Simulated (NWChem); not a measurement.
# SO2 (sulfur dioxide): UB2PLYP/6-31G(d) (ZORA, Cartesian functions)

Aim: the vertical singlet–triplet gap of SO2 (sulfur dioxide) at UB2PLYP/6-31G* (ZORA, Cartesian functions), from 2 runs. 

Program for the calculation: NWChem 7.3.0.

**What is known from experiment.**

In its ground state SO$_2$ is a bent molecule with two equivalent, short S–O bonds of multiple-bond character, whose motions are a symmetric stretch $\nu_1$, a bend $\nu_2$ and an antisymmetric stretch $\nu_3$.

For the ground state, FTIR absorption of 1000 µL/L SO$_2$ in SF$_6$ at about atmospheric pressure has its characteristic peak at $1360$ cm$^{-1}$ [2]. The source calls this the symmetrical stretch [2], but the position is that of $\nu_3$; $\nu_1$ lies well below it. The monomer in its stable site in solid argon at 10 K has $\nu_3$ at $1355.0$ cm$^{-1}$ [3], and the small difference may come from the matrix.

Most of the values here are for the excited $\tilde{C}\,^1B_2$ state. Its 0–0 origin, from rotationally resolved UV spectra of earlier work, is $42573.450 \pm 0.004$ cm$^{-1}$ (uncertainties for this state are $2\sigma$) [1]. This origin includes the change in zero-point energy, which puts it roughly 700 cm$^{-1}$ below the difference between the potential minima. The same earlier work gives $\nu_2 = 377.483 \pm 0.004$ cm$^{-1}$, and a Coriolis-deperturbed fit based on earlier data gives $\nu_1 = 960.047 \pm 0.019$ cm$^{-1}$ [1].

IR-UV double resonance fluorescence in a supersonic jet places the $\nu_3$ fundamental at $212.576 \pm 0.006$ cm$^{-1}$ and the deperturbed levels $(0,0,3)$ and $(0,0,5)$ at $890.943 \pm 0.011$ and $1595.795 \pm 0.013$ cm$^{-1}$ [1]. The step from one to three quanta is thus 678 cm$^{-1}$, more than three times the fundamental, so no harmonic ladder describes this mode. Combination levels include $(0,1,1)$ at $582.196 \pm 0.010$ cm$^{-1}$, also deperturbed, and $(1,0,1)$ at $1261.311 \pm 0.007$ cm$^{-1}$ [1].

The effective rotational constants of the $\tilde{C}$ zero-point level, again from earlier work, are $A = 1.15050 \pm 0.00009$, $B = 0.34751 \pm 0.00005$ and $C = 0.26537 \pm 0.00004$ cm$^{-1}$ [1]. With one quantum of $\nu_3$ they become $1.1474 \pm 0.0016$, $0.3444 \pm 0.0005$ and $0.2614 \pm 0.0004$ cm$^{-1}$ [1].

In the absorption band between 190 and 220 nm, trace SO$_2$ in SF$_6$ has a peak at $205.79$ nm, located from the common zero of first-derivative spectra taken with an excimer lamp [4]. It is a single vibronic feature and not a vertical excitation energy.

Double ionisation of an effusive jet by $40.81$ eV photons, followed by electron and ion coincidences, yields O$_2^+$ + S$^+$ with an onset at about $35.3$ eV and peak intensity at about $36.2$ eV [5]. The channel arises from dication states in the region of $^3B_1$, $^1B_1$ and $^1B_2$, and its onset is well above the thermodynamic threshold for ground-state products [5].

Sources

[1] "Observation of b$_2$ symmetry vibrational levels of the SO$_2$ $\tilde{\mbox{C}}$ $^1$B$_2$ state: Vibrational level staggering, Coriolis interactions, and rotation-vibration constants" (2016, arXiv:1604.06817)
[2] "Electrochemical and Infrared Absorption Spectroscopy Detection of SF6 Decomposition Products" (2017, doi:10.3390/s17112627)
[3] "Structure and IR Spectroscopic Properties of HNCO Complexes with SO2 Isolated in Solid Argon" (2021, doi:10.3390/molecules26216441)
[4] "Application of Excimer Lamp in Quantitative Detection of SF6 Decomposition Component SO2" (2021, doi:10.3390/s21248165)
[5] "Abiotic molecular oxygen production -- ionic pathway from sulphur dioxide" (2021, arXiv:2108.12672)

This is context; the session makes no direct comparison.

## (1) The molecule

SO2 has 3 atoms, charge 0, and is taken as a singlet. As SMILES, `O=S=O`. The coordinates come from a GFN2-xTB relaxation.

Bond lengths: O1–S2 1.434 Å, S2–O3 1.434 Å. Angles: O1–S2–O3 116.4°.

## (2) A single-point energy at UB2PLYP/6-31G(d) (ZORA, Cartesian functions)

mymol.nw reads:

```
start mymol
memory total 2200 mb
charge 0

geometry noautosym nocenter
 zmatrix
   O
   S 1 r2
   O 2 r3 1 a3
 variables
   r2 1.434043
   r3 1.434208
   a3 116.37135
 end
end

basis cartesian
 * library 6-31G*
end

relativistic
 zora on
end

dft
 xc hfexch 0.53 becke88 0.47 lyp 0.73 mp2 0.27
 dftmp2 semidirect
 odft
 grid fine
end

mp2
 freeze core 7
end

task dft energy
```

The run is started by

```
$ nwchem mymol.nw > mymol.out
```

The log of the run:

```text
[...]
          Wavefunction type:  spin polarized.
          No. of atoms     :     3
          No. of electrons :    32
[...]
          Charge           :     0
          Spin multiplicity:     1
[...]
          AO basis - number of functions:    49
[...]
              XC Information
              --------------
                     Hartree-Fock (Exact) Exchange  0.530
                    Becke 1988 Exchange Functional  0.470
              Lee-Yang-Parr Correlation Functional  0.730
[...]
 d= 0,ls=0.0,diis     1   -549.8129022604 -6.58D+02  1.59D-02  2.74D-01     1.8
[...]
 d= 0,ls=0.0,diis     8   -549.9277870046  2.07D-07  9.63D-06  8.25D-07     4.5
[...]
         Total DFT energy =     -549.927787004588
      One electron energy =     -972.433763863768
           Coulomb energy =      356.628119215640
    Exchange-Corr. energy =      -42.478731994440
 Nuclear repulsion energy =      108.356589637980
       Scaling correction =        0.668222231858
[...]
      <S2> =      0.0000 (Exact =     0.0000)
[...]
  Basis functions       =     49
[...]
```

Wall time 6.3 s (1 thread of Intel Xeon Platinum 8488C (Sapphire Rapids), shared host); peak memory 0.12 GiB.

## (3) The triplet at the same level

geom.nw reads:

```
start geom
memory stack 880 mb heap 220 mb global 1100 mb
geometry noautosym nocenter noautoz
  O       -0.970250       0.629650      -0.459050
  S        0.280030       0.371410       0.194090
  O        0.690220      -1.001060       0.264960
end
basis "ao basis"
  * library 6-31G*
end
relativistic
  zora on
end
dft
  xc hfexch 0.53 becke88 0.47 lyp 0.73 mp2 0.27
  dftmp2 semidirect
  mult 3
  grid fine
  iterations 150
end
mp2
  freeze core 7
end
task dft
```

The run is started by

```
$ nwchem geom.nw > geom.out
```

The log of the run:

```text
[...]
          Wavefunction type:  spin polarized.
          No. of atoms     :     3
          No. of electrons :    32
[...]
          Charge           :     0
          Spin multiplicity:     3
[...]
          AO basis - number of functions:    49
[...]
              XC Information
              --------------
                     Hartree-Fock (Exact) Exchange  0.530
                    Becke 1988 Exchange Functional  0.470
              Lee-Yang-Parr Correlation Functional  0.730
[...]
 d= 0,ls=0.0,diis     1   -549.7050582368 -6.58D+02  1.55D-02  2.36D-01     1.8
[...]
 d= 0,ls=0.0,diis    10   -549.8175939655 -3.71D-07  2.43D-06  7.55D-09     5.4
[...]
         Total DFT energy =     -549.817593965456
      One electron energy =     -972.497685524474
           Coulomb energy =      356.853358716807
    Exchange-Corr. energy =      -42.529853891766
 Nuclear repulsion energy =      108.356586733977
       Scaling correction =        0.667874705674
[...]
      <S2> =      2.0297 (Exact =     2.0000)
[...]
  Basis functions       =     49
[...]
```

Run time: 7.2 s. Hardware: 1 thread of Intel Xeon Platinum 8488C (Sapphire Rapids), shared host; peak memory 0.12 GiB.

## (4) What came out

Level: UB2PLYP/6-31G* (ZORA, Cartesian functions), 7 core orbitals frozen.

| quantity | value |
| --- | --- |
| singlet: total energy | -550.10304 Eh |
| singlet: dipole moment (SCF part) | 2.12 D |
| singlet: HOMO energy (SCF part's orbitals) | -10.84 eV |
| singlet: LUMO energy (SCF part's orbitals) | -1.82 eV |
| singlet: HOMO–LUMO gap (SCF part's orbitals) | 9.02 eV |
| triplet: total energy | -549.97798 Eh |
| triplet: dipole moment (SCF part) | 1.69 D |
| triplet: HOMO energy (SCF part's orbitals) (highest over α and β) | -7.62 eV |
| triplet: LUMO energy (SCF part's orbitals) (lowest over α and β) | -4.63 eV |
| triplet: ⟨S²⟩ | 2.030 |
| vertical energy of the triplet above the singlet | 3.403 eV |

At this shape the triplet lies 3.40 eV (78 kcal/mol) above the singlet.
